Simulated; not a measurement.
# AlH₄ (doublet): trial inputs and their diagnosis at distance Al1–H4 along a hydrogen transfer = 1.717 Å

1 input is run for AlH₄ (doublet) as typed; the log has to tell whether the result can be used and what must change.

The runs use an electronic-structure code, Gaussian basis; the settings change from run to run.

### 1 The system

The geometry derives from fragments relaxed apart (PBE0/def2-TZVP) and kept rigid, so it is no stationary point. A hydrogen atom is moved between rigid fragments.

5 atoms, charge 0, spin multiplicity 2.

Atoms are counted from 1 here; the program's logs count them from 0.

Bond lengths: Al1–H2 1.586 Å, Al1–H3 1.586 Å, Al1–H4 1.717 Å. Angles: H2–Al1–H3 120.0°, H2–Al1–H4 120.0°, H3–Al1–H4 120.0°.

### 2 Attempt 1

in.yaml reads:

```yaml
crystal:
  periodic: [false, false, false]
  atoms:
    - {symbol: Al, position_ang: [-0.089998, 0.000000, 0.000000]}
    - {symbol: H, position_ang: [-0.882922, 1.373384, 0.000000]}
    - {symbol: H, position_ang: [-0.882922, -1.373384, 0.000000]}
    - {symbol: H, position_ang: [1.627002, 0.000000, 0.000000]}
    - {symbol: H, position_ang: [2.548002, 0.000000, 0.000000]}
basis:
  gaussian: {orbitals: 6-31G, fitting: {mean_field: def2-universal-jkfit}}
magnetization: {spin_polarized: false, initial_magnetization: 1}
correlation: {method: fic_mrcisd_q, electrons: outside_noble_gas, active_space: {window: {electrons: 3, orbitals: 3}, states: [{multiplicity: 2, irrep: 12, weights: [1]}]}}
```

Command:

```console
$ dft run in.yaml --threads 1 --pin off --events-out ev --progress --plain --max-ram 2393MiB
```

Log:

```text
Functional definition: HF
  name "HF"
  cite "Fock, Z. Phys. 61, 126 (1930) doi:10.1007/BF01340294"
  parent pbe
  exchange = exact_x
  correlation = 0
the irreps are read with x along [-0.000, 0.000, 1.000], y along [0.000, -1.000, 0.000] and z along [1.000, 0.000, 0.000] of the geometry given
200 factors; integrals over basis functions are off by at most 9.8e-2 eV
mean field evaluation 1: about -6640.8234 eV, gradient 6.5e0 eV
mean field evaluation 2: about -6641.2426 eV, gradient 1.6e0 eV
mean field evaluation 4: about -6641.2865 eV, gradient 2.0e-1 eV
mean field evaluation 8: about -6640.1307 eV, gradient 3.8e-3 eV
mean field -6641.28841694 eV, -244.0628476957 hartree, gradient 1.7e-6 eV, S^2 0.750000; 2 other end points of the search recorded, 0 dependent functions left out
reference -6641.28841694 eV, -244.0628476957 hartree; 9, 8 occupied and 12, 13 virtual orbitals, 200 factors
Error: the irrep 12 is not accepted for these orbitals, which take A1, B1, B2, A2, or 1 to 4
```

Wall time 0.12 s (1 thread of Arm Neoverse V1, shared host).

**Diagnosis.** The run stopped with an error. The symmetry label isn't in the molecule's group. To mend it, name an irrep that the log lists.

### 3 How the runs ended

| attempt | level | ended | cause | time |
| --- | --- | --- | --- | --- |
| 1 | MRCISD+Q(3,3)/6-31G | stopped by an error | the symmetry label isn't in the molecule's group | 0.12 s |

1 stopped by an error.
